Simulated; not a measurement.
**CHSi (doublet): r2SCAN, PBE0 over a scan of the distance Si1–C2, 6-31G**

Aim: run CHSi (doublet) with these functionals over a scan of the distance Si1–C2, and hold them against the top wave-function level at the same points.

The runs use an electronic-structure code, Gaussian basis; 6-31G, all electrons in the functionals.

Plan: r2SCAN, PBE0, at 1.356 Å; 1.536 Å; 1.683 Å; 1.888 Å; 2.046 Å; 2.320 Å; 2.663 Å; 3.058 Å; 3.680 Å; 4.548 Å; 5.842 Å.

24 further runs of the same task are left out: 1 for a mislabelled method, 5 for a known fault of the program, 16 that didn't finish, 2 set aside as unsound or not needed.

## Step 1: The geometry

The geometry derives from a PBE0/def2-TZVP stationary point (not a proven minimum). One bond is set to the value named and the two fragments are kept rigid.

3 atoms, charge 0, spin multiplicity 2.

Atoms are counted from 1 here; the program's logs count them from 0.

Bond lengths: Si1–C2 1.682 Å, C2–H3 1.079 Å. Angles: Si1–C2–H3 180.0°.

No dispersion term is added.

The geometry shown and the zero of energy belong to the point 1.683 Å. The yardstick, FCI, and other wave-function levels (R restricted, U unrestricted, valence and pair active spaces) come from earlier runs.

## Step 2: r2SCAN, 1.356 Å

in.yaml reads:

```yaml
crystal:
  periodic: [false, false, false]
  atoms:
    - {symbol: Si, position_ang: [0.000000, 0.000000, 1.263808]}
    - {symbol: C, position_ang: [0.000000, 0.000000, -0.092192]}
    - {symbol: H, position_ang: [0.000000, 0.000000, -1.171615]}
basis:
  gaussian: {orbitals: 6-31G}
magnetization: {spin_polarized: true, initial_magnetization: 1}
hamiltonian: {xc: {name: r2SCAN}}
```

On the command line:

```bash
$ dft run in.yaml --threads 1 --pin off --events-out ev --progress --plain --max-ram 2393MiB
```

The log of the run, cut to the lines that bear on the results:

```text
Functional definition: r2SCAN
  name "r2SCAN"
  cite "Furness, Kaplan, Ning, Perdew & Sun, J. Phys. Chem. Lett. 11, 8208 (2020) doi:10.1021/acs.jpclett.0c02405"
  cite "Furness, Kaplan, Ning, Perdew & Sun, J. Phys. Chem. Lett. 11, 9248 (2020) doi:10.1021/acs.jpclett.0c03077"
  parent r2scan
[...]
300 factors; integrals over basis functions are off by at most 2.3e-4 eV
[...]
mean field -8919.99375278 eV, -327.8037242256 hartree, gradient 6.0e-6 eV, S^2 0.779632; 4 other end points of the search recorded, 0 dependent functions left out
reference -8919.99376150 eV, -327.8037245462 hartree; 11, 10 occupied and 13, 14 virtual orbitals, 300 factors
Total energy: -8919.99376150 eV, -327.8037245462 hartree
```

It took 1.9 s on 1 thread of Intel Xeon Platinum 8488C, shared host.

From the report: ⟨S²⟩ of the determinant 0.780 (pure doublet: 0.75).

## Step 3: r2SCAN, 1.536 Å

in.yaml reads:

```yaml
crystal:
  periodic: [false, false, false]
  atoms:
    - {symbol: Si, position_ang: [0.000000, 0.000000, 1.383808]}
    - {symbol: C, position_ang: [0.000000, 0.000000, -0.152192]}
    - {symbol: H, position_ang: [0.000000, 0.000000, -1.231615]}
basis:
  gaussian: {orbitals: 6-31G}
magnetization: {spin_polarized: true, initial_magnetization: 1}
hamiltonian: {xc: {name: r2SCAN}}
```

The command is unchanged.

The log of the run, cut to the lines that bear on the results:

```text
Functional definition: r2SCAN
  name "r2SCAN"
  cite "Furness, Kaplan, Ning, Perdew & Sun, J. Phys. Chem. Lett. 11, 8208 (2020) doi:10.1021/acs.jpclett.0c02405"
  cite "Furness, Kaplan, Ning, Perdew & Sun, J. Phys. Chem. Lett. 11, 9248 (2020) doi:10.1021/acs.jpclett.0c03077"
  parent r2scan
[...]
299 factors; integrals over basis functions are off by at most 2.3e-4 eV
[...]
mean field -8923.22751802 eV, -327.9225629064 hartree, gradient 1.6e-5 eV, S^2 0.755289; 6 other end points of the search recorded, 0 dependent functions left out
reference -8923.22752614 eV, -327.9225632047 hartree; 11, 10 occupied and 13, 14 virtual orbitals, 299 factors
Total energy: -8923.22752614 eV, -327.9225632047 hartree
```

It took 2.5 s on 1 thread of Intel Xeon Platinum 8488C, shared host.

From the report: ⟨S²⟩ of the determinant 0.755 (pure doublet: 0.75).

## Step 4: r2SCAN, 1.683 Å

in.yaml reads:

```yaml
crystal:
  periodic: [false, false, false]
  atoms:
    - {symbol: Si, position_ang: [0.000000, 0.000000, 1.481442]}
    - {symbol: C, position_ang: [0.000000, 0.000000, -0.201009]}
    - {symbol: H, position_ang: [0.000000, 0.000000, -1.280432]}
basis:
  gaussian: {orbitals: 6-31G}
magnetization: {spin_polarized: true, initial_magnetization: 1}
hamiltonian: {xc: {name: r2SCAN}}
```

The command is unchanged.

The log of the run, cut to the lines that bear on the results:

```text
Functional definition: r2SCAN
  name "r2SCAN"
  cite "Furness, Kaplan, Ning, Perdew & Sun, J. Phys. Chem. Lett. 11, 8208 (2020) doi:10.1021/acs.jpclett.0c02405"
  cite "Furness, Kaplan, Ning, Perdew & Sun, J. Phys. Chem. Lett. 11, 9248 (2020) doi:10.1021/acs.jpclett.0c03077"
  parent r2scan
[...]
299 factors; integrals over basis functions are off by at most 2.4e-4 eV
[...]
mean field -8924.02031435 eV, -327.9516976340 hartree, gradient 2.2e-5 eV, S^2 0.759614; 6 other end points of the search recorded, 0 dependent functions left out
reference -8924.02032256 eV, -327.9516979358 hartree; 11, 10 occupied and 13, 14 virtual orbitals, 299 factors
Total energy: -8924.02032256 eV, -327.9516979358 hartree
```

Run time: 2.1 s. Hardware: 1 thread of Intel Xeon Platinum 8488C, shared host.

From the report: ⟨S²⟩ of the determinant 0.760 (pure doublet: 0.75).

## Step 5: r2SCAN, 1.888 Å

in.yaml reads:

```yaml
crystal:
  periodic: [false, false, false]
  atoms:
    - {symbol: Si, position_ang: [0.000000, 0.000000, 1.618474]}
    - {symbol: C, position_ang: [0.000000, 0.000000, -0.269526]}
    - {symbol: H, position_ang: [0.000000, 0.000000, -1.348949]}
basis:
  gaussian: {orbitals: 6-31G}
magnetization: {spin_polarized: true, initial_magnetization: 1}
hamiltonian: {xc: {name: r2SCAN}}
```

Launched as before.

The log of the run, cut to the lines that bear on the results:

```text
Functional definition: r2SCAN
  name "r2SCAN"
  cite "Furness, Kaplan, Ning, Perdew & Sun, J. Phys. Chem. Lett. 11, 8208 (2020) doi:10.1021/acs.jpclett.0c02405"
  cite "Furness, Kaplan, Ning, Perdew & Sun, J. Phys. Chem. Lett. 11, 9248 (2020) doi:10.1021/acs.jpclett.0c03077"
  parent r2scan
[...]
299 factors; integrals over basis functions are off by at most 2.6e-4 eV
[...]
mean field -8923.74880703 eV, -327.9417199240 hartree, gradient 3.0e-5 eV, S^2 0.801439; 3 other end points of the search recorded, 0 dependent functions left out
reference -8923.74881538 eV, -327.9417202309 hartree; 11, 10 occupied and 13, 14 virtual orbitals, 299 factors
Total energy: -8923.74881538 eV, -327.9417202309 hartree
```

Wall time 1.5 s (1 thread of Intel Xeon Platinum 8488C, shared host).

From the report: ⟨S²⟩ of the determinant 0.801 (pure doublet: 0.75).

From 1.683 Å: +6.3 kcal/mol.

## Step 6: r2SCAN, 2.046 Å

in.yaml reads:

```yaml
crystal:
  periodic: [false, false, false]
  atoms:
    - {symbol: Si, position_ang: [0.000000, 0.000000, 1.723808]}
    - {symbol: C, position_ang: [0.000000, 0.000000, -0.322192]}
    - {symbol: H, position_ang: [0.000000, 0.000000, -1.401615]}
basis:
  gaussian: {orbitals: 6-31G}
magnetization: {spin_polarized: true, initial_magnetization: 1}
hamiltonian: {xc: {name: r2SCAN}}
output: {forces: true}
```

Same command.

The log of the run:

```text
Functional definition: r2SCAN
  name "r2SCAN"
  cite "Furness, Kaplan, Ning, Perdew & Sun, J. Phys. Chem. Lett. 11, 8208 (2020) doi:10.1021/acs.jpclett.0c02405"
  cite "Furness, Kaplan, Ning, Perdew & Sun, J. Phys. Chem. Lett. 11, 9248 (2020) doi:10.1021/acs.jpclett.0c03077"
  parent r2scan
  parameter k0 = 0.174
  parameter k1 = 0.065
  parameter a1 = 4.9479
  exchange = r2scan_x(k0 = k0, k1 = k1, a1 = a1)
  correlation = r2scan_c
299 factors; integrals over basis functions are off by at most 2.7e-4 eV
mean field evaluation 1: about -8916.4407 eV, gradient 3.1e1 eV
mean field evaluation 2: about -8853.5632 eV, gradient 7.0e1 eV
mean field evaluation 4: about -8922.1990 eV, gradient 1.0e1 eV
mean field evaluation 8: about -8923.0867 eV, gradient 2.3e-1 eV
mean field evaluation 16: about -8923.0966 eV, gradient 4.4e-4 eV
mean field evaluation 32: about -8917.7833 eV, gradient 5.6e0 eV
mean field -8923.09657953 eV, -327.9177510058 hartree, gradient 1.7e-5 eV, S^2 1.031903; 3 other end points of the search recorded, 0 dependent functions left out
the calculation of the forces begins
reference -8923.09658806 eV, -327.9177513190 hartree; 11, 10 occupied and 13, 14 virtual orbitals, 299 factors
Total energy: -8923.09658806 eV, -327.9177513190 hartree
Atom 0 at     0.000000     0.000000     1.723808 Å, force    -0.000000    -0.000000    -4.459321 eV/Å
Atom 1 at     0.000000     0.000000    -0.322192 Å, force     0.000000     0.000000     4.929272 eV/Å
Atom 2 at     0.000000     0.000000    -1.401615 Å, force    -0.000000     0.000000    -0.469952 eV/Å
Dipole moment:    -0.000000     0.000000    -0.069955 e Å
```

Run time: 1.5 s. Hardware: 1 thread of Intel Xeon Platinum 8488C, shared host.

From the report: ⟨S²⟩ of the determinant 1.032 (pure doublet: 0.75).

From 1.683 Å: +21.3 kcal/mol.

## Step 7: r2SCAN, 2.320 Å

in.yaml reads:

```yaml
crystal:
  periodic: [false, false, false]
  atoms:
    - {symbol: Si, position_ang: [0.000000, 0.000000, -1.906474]}
    - {symbol: C, position_ang: [0.000000, 0.000000, 0.413526]}
    - {symbol: H, position_ang: [0.000000, 0.000000, 1.492949]}
basis:
  gaussian: {orbitals: 6-31G}
magnetization: {spin_polarized: true, initial_magnetization: 1}
hamiltonian: {xc: {name: r2SCAN}}
```

The command is unchanged.

The log of the run, cut to the lines that bear on the results:

```text
Functional definition: r2SCAN
  name "r2SCAN"
  cite "Furness, Kaplan, Ning, Perdew & Sun, J. Phys. Chem. Lett. 11, 8208 (2020) doi:10.1021/acs.jpclett.0c02405"
  cite "Furness, Kaplan, Ning, Perdew & Sun, J. Phys. Chem. Lett. 11, 9248 (2020) doi:10.1021/acs.jpclett.0c03077"
  parent r2scan
[...]
299 factors; integrals over basis functions are off by at most 2.8e-4 eV
[...]
mean field -8921.89804735 eV, -327.8737057604 hartree, gradient 1.5e-5 eV, S^2 1.446305; 11 other end points of the search recorded, 0 dependent functions left out
reference -8921.89805611 eV, -327.8737060824 hartree; 11, 10 occupied and 13, 14 virtual orbitals, 299 factors
Total energy: -8921.89805611 eV, -327.8737060824 hartree
```

Wall time 4 s (1 thread of Intel Xeon Platinum 8488C, shared host).

From the report: ⟨S²⟩ of the determinant 1.446 (pure doublet: 0.75). The determinant is far from a pure spin state, so its energy mixes those of several spin states (harmless only where they are near-degenerate, as at dissociation).

From 1.683 Å: +48.9 kcal/mol.

## Step 8: r2SCAN, 2.663 Å

in.yaml reads:

```yaml
crystal:
  periodic: [false, false, false]
  atoms:
    - {symbol: Si, position_ang: [0.000000, 0.000000, 2.135141]}
    - {symbol: C, position_ang: [0.000000, 0.000000, -0.527859]}
    - {symbol: H, position_ang: [0.000000, 0.000000, -1.607282]}
basis:
  gaussian: {orbitals: 6-31G}
magnetization: {spin_polarized: true, initial_magnetization: 1}
hamiltonian: {xc: {name: r2SCAN}}
output: {forces: true}
```

Launched as before.

The log of the run:

```text
Functional definition: r2SCAN
  name "r2SCAN"
  cite "Furness, Kaplan, Ning, Perdew & Sun, J. Phys. Chem. Lett. 11, 8208 (2020) doi:10.1021/acs.jpclett.0c02405"
  cite "Furness, Kaplan, Ning, Perdew & Sun, J. Phys. Chem. Lett. 11, 9248 (2020) doi:10.1021/acs.jpclett.0c03077"
  parent r2scan
  parameter k0 = 0.174
  parameter k1 = 0.065
  parameter a1 = 4.9479
  exchange = r2scan_x(k0 = k0, k1 = k1, a1 = a1)
  correlation = r2scan_c
299 factors; integrals over basis functions are off by at most 3.0e-4 eV
mean field evaluation 1: about -8903.3242 eV, gradient 4.1e1 eV
mean field evaluation 2: about -8780.2783 eV, gradient 6.6e1 eV
mean field evaluation 4: about -8914.9911 eV, gradient 2.3e1 eV
mean field evaluation 8: about -8920.5911 eV, gradient 1.1e0 eV
mean field evaluation 16: about -8920.6194 eV, gradient 4.6e-3 eV
mean field evaluation 32: about -8920.3349 eV, gradient 7.6e-3 eV
mean field evaluation 64: about -8920.6193 eV, gradient 6.0e-2 eV
mean field evaluation 96: about -8919.6154 eV, gradient 3.0e0 eV
mean field evaluation 128: about -8920.5945 eV, gradient 1.6e0 eV
mean field -8920.61936474 eV, -327.8267150411 hartree, gradient 7.0e-5 eV, S^2 1.707817; 11 other end points of the search recorded, 0 dependent functions left out
the calculation of the forces begins
reference -8920.61937372 eV, -327.8267153712 hartree; 11, 10 occupied and 13, 14 virtual orbitals, 299 factors
Total energy: -8920.61937372 eV, -327.8267153712 hartree
Atom 0 at     0.000000     0.000000     2.135141 Å, force    -0.000000    -0.000000    -3.255782 eV/Å
Atom 1 at     0.000000     0.000000    -0.527859 Å, force     0.000000     0.000000     4.082434 eV/Å
Atom 2 at     0.000000     0.000000    -1.607282 Å, force    -0.000000     0.000000    -0.826652 eV/Å
Dipole moment:     0.000000     0.000000     0.208768 e Å
```

Run time: 4.3 s. Hardware: 1 thread of Intel Xeon Platinum 8488C, shared host.

From the report: ⟨S²⟩ of the determinant 1.708 (pure doublet: 0.75). The determinant is far from a pure spin state, so its energy mixes those of several spin states (harmless only where they are near-degenerate, as at dissociation).

From 1.683 Å: +78.4 kcal/mol.

## Step 9: r2SCAN, 3.058 Å

in.yaml reads:

```yaml
crystal:
  periodic: [false, false, false]
  atoms:
    - {symbol: Si, position_ang: [0.000000, 0.000000, 2.398474]}
    - {symbol: C, position_ang: [0.000000, 0.000000, -0.659526]}
    - {symbol: H, position_ang: [0.000000, 0.000000, -1.738949]}
basis:
  gaussian: {orbitals: 6-31G}
magnetization: {spin_polarized: true, initial_magnetization: 1}
hamiltonian: {xc: {name: r2SCAN}}
output: {forces: true}
```

The command is unchanged.

The log of the run:

```text
Functional definition: r2SCAN
  name "r2SCAN"
  cite "Furness, Kaplan, Ning, Perdew & Sun, J. Phys. Chem. Lett. 11, 8208 (2020) doi:10.1021/acs.jpclett.0c02405"
  cite "Furness, Kaplan, Ning, Perdew & Sun, J. Phys. Chem. Lett. 11, 9248 (2020) doi:10.1021/acs.jpclett.0c03077"
  parent r2scan
  parameter k0 = 0.174
  parameter k1 = 0.065
  parameter a1 = 4.9479
  exchange = r2scan_x(k0 = k0, k1 = k1, a1 = a1)
  correlation = r2scan_c
299 factors; integrals over basis functions are off by at most 3.1e-4 eV
mean field evaluation 1: about -8895.5695 eV, gradient 4.3e1 eV
mean field evaluation 2: about -8757.1542 eV, gradient 7.6e1 eV
mean field evaluation 4: about -8904.9713 eV, gradient 3.5e1 eV
mean field evaluation 8: about -8913.8458 eV, gradient 2.4e1 eV
mean field evaluation 16: about -8919.5702 eV, gradient 7.3e-4 eV
mean field evaluation 32: about -8919.4069 eV, gradient 1.4e-4 eV
mean field evaluation 64: about -8919.0547 eV, gradient 2.1e-4 eV
mean field evaluation 96: about -8919.0564 eV, gradient 6.6e-2 eV
mean field evaluation 128: about -8914.8535 eV, gradient 1.6e1 eV
mean field evaluation 160: about -8919.4148 eV, gradient 1.7e0 eV
mean field -8919.57024046 eV, -327.7881604352 hartree, gradient 1.6e-5 eV, S^2 2.060620; 15 other end points of the search recorded, 0 dependent functions left out
the calculation of the forces begins
reference -8919.57024966 eV, -327.7881607731 hartree; 11, 10 occupied and 13, 14 virtual orbitals, 299 factors
Total energy: -8919.57024966 eV, -327.7881607731 hartree
Atom 0 at     0.000000     0.000000     2.398474 Å, force    -0.000000     0.000000    -2.011093 eV/Å
Atom 1 at     0.000000     0.000000    -0.659526 Å, force     0.000000     0.000000     2.798096 eV/Å
Atom 2 at     0.000000     0.000000    -1.738949 Å, force    -0.000000    -0.000000    -0.787003 eV/Å
Dipole moment:     0.000000     0.000000     0.364569 e Å
```

Run time: 7.5 s. Hardware: 1 thread of Intel Xeon Platinum 8488C, shared host.

From the report: ⟨S²⟩ of the determinant 2.061 (pure doublet: 0.75). The determinant is far from a pure spin state, so its energy mixes those of several spin states (harmless only where they are near-degenerate, as at dissociation).

From 1.683 Å: +102.6 kcal/mol.

## Step 10: r2SCAN, 3.680 Å

in.yaml reads:

```yaml
crystal:
  periodic: [false, false, false]
  atoms:
    - {symbol: Si, position_ang: [0.000000, 0.000000, 2.813141]}
    - {symbol: C, position_ang: [0.000000, 0.000000, -0.866859]}
    - {symbol: H, position_ang: [0.000000, 0.000000, -1.946282]}
basis:
  gaussian: {orbitals: 6-31G}
magnetization: {spin_polarized: true, initial_magnetization: 1}
hamiltonian: {xc: {name: r2SCAN}}
```

Same command.

The log of the run, cut to the lines that bear on the results:

```text
Functional definition: r2SCAN
  name "r2SCAN"
  cite "Furness, Kaplan, Ning, Perdew & Sun, J. Phys. Chem. Lett. 11, 8208 (2020) doi:10.1021/acs.jpclett.0c02405"
  cite "Furness, Kaplan, Ning, Perdew & Sun, J. Phys. Chem. Lett. 11, 9248 (2020) doi:10.1021/acs.jpclett.0c03077"
  parent r2scan
[...]
299 factors; integrals over basis functions are off by at most 3.1e-4 eV
[...]
mean field -8918.84782363 eV, -327.7616121062 hartree, gradient 6.8e-6 eV, S^2 2.545536; 10 other end points of the search recorded, 0 dependent functions left out
reference -8918.84783345 eV, -327.7616124672 hartree; 11, 10 occupied and 13, 14 virtual orbitals, 299 factors
Total energy: -8918.84783345 eV, -327.7616124672 hartree
```

It took 4.9 s on 1 thread of Intel Xeon Platinum 8488C, shared host.

From the report: ⟨S²⟩ of the determinant 2.546 (pure doublet: 0.75). The determinant is far from a pure spin state, so its energy mixes those of several spin states (harmless only where they are near-degenerate, as at dissociation).

From 1.683 Å: +119.3 kcal/mol.

## Step 11: r2SCAN, 4.548 Å

in.yaml reads:

```yaml
crystal:
  periodic: [false, false, false]
  atoms:
    - {symbol: Si, position_ang: [0.000000, 0.000000, -3.391808]}
    - {symbol: C, position_ang: [0.000000, 0.000000, 1.156192]}
    - {symbol: H, position_ang: [0.000000, 0.000000, 2.235615]}
basis:
  gaussian: {orbitals: 6-31G}
magnetization: {spin_polarized: true, initial_magnetization: 1}
hamiltonian: {xc: {name: r2SCAN}}
output: {forces: true}
```

Launched as before.

The log of the run:

```text
Functional definition: r2SCAN
  name "r2SCAN"
  cite "Furness, Kaplan, Ning, Perdew & Sun, J. Phys. Chem. Lett. 11, 8208 (2020) doi:10.1021/acs.jpclett.0c02405"
  cite "Furness, Kaplan, Ning, Perdew & Sun, J. Phys. Chem. Lett. 11, 9248 (2020) doi:10.1021/acs.jpclett.0c03077"
  parent r2scan
  parameter k0 = 0.174
  parameter k1 = 0.065
  parameter a1 = 4.9479
  exchange = r2scan_x(k0 = k0, k1 = k1, a1 = a1)
  correlation = r2scan_c
299 factors; integrals over basis functions are off by at most 3.2e-4 eV
mean field evaluation 1: about -8884.5117 eV, gradient 4.3e1 eV
mean field evaluation 2: about -8652.0970 eV, gradient 5.8e1 eV
mean field evaluation 4: about -8835.2212 eV, gradient 4.2e1 eV
mean field evaluation 8: about -8911.6262 eV, gradient 1.8e1 eV
mean field evaluation 16: about -8918.5356 eV, gradient 2.0e-2 eV
mean field evaluation 32: about -8918.6853 eV, gradient 2.9e-2 eV
mean field evaluation 64: about -8918.6053 eV, gradient 1.1e-5 eV
mean field evaluation 96: about -8918.2170 eV, gradient 3.7e-2 eV
mean field evaluation 128: about -8913.3486 eV, gradient 1.5e1 eV
mean field evaluation 160: about -8911.7835 eV, gradient 1.6e1 eV
mean field evaluation 192: about -8918.2747 eV, gradient 2.2e-6 eV
mean field evaluation 224: about -8918.2055 eV, gradient 3.7e-2 eV
mean field evaluation 256: about -8918.1166 eV, gradient 3.2e-1 eV
mean field evaluation 288: about -8918.1822 eV, gradient 4.7e-1 eV
mean field evaluation 320: about -8917.2383 eV, gradient 5.8e0 eV
mean field -8918.68349465 eV, -327.7555731278 hartree, gradient 2.4e-6 eV, S^2 2.072733; 24 other end points of the search recorded, 0 dependent functions left out
the calculation of the forces begins
reference -8918.68350509 eV, -327.7555735113 hartree; 11, 10 occupied and 13, 14 virtual orbitals, 299 factors
WARN: the results are in doubt because the forces break the atoms' symmetry
Total energy: -8918.68350509 eV, -327.7555735113 hartree
Atom 0 at     0.000000     0.000000    -3.391808 Å, force     0.000719     0.000029     0.077874 eV/Å
Atom 1 at     0.000000     0.000000     1.156192 Å, force    -0.003744    -0.000225    -1.753642 eV/Å
Atom 2 at     0.000000     0.000000     2.235615 Å, force     0.003025     0.000196     1.675768 eV/Å
Dipole moment:    -0.025483    -0.001844     0.348730 e Å
In doubt: the forces break the atoms' symmetry
```

Wall time 16 s (1 thread of Intel Xeon Platinum 8488C, shared host).

From the report: ⟨S²⟩ of the determinant 2.073 (pure doublet: 0.75). The determinant is far from a pure spin state, so its energy mixes those of several spin states (harmless only where they are near-degenerate, as at dissociation). The program marks this result as in doubt; its last lines say why.

From 1.683 Å: +123.1 kcal/mol.

(Continued in part 2 of 3.)
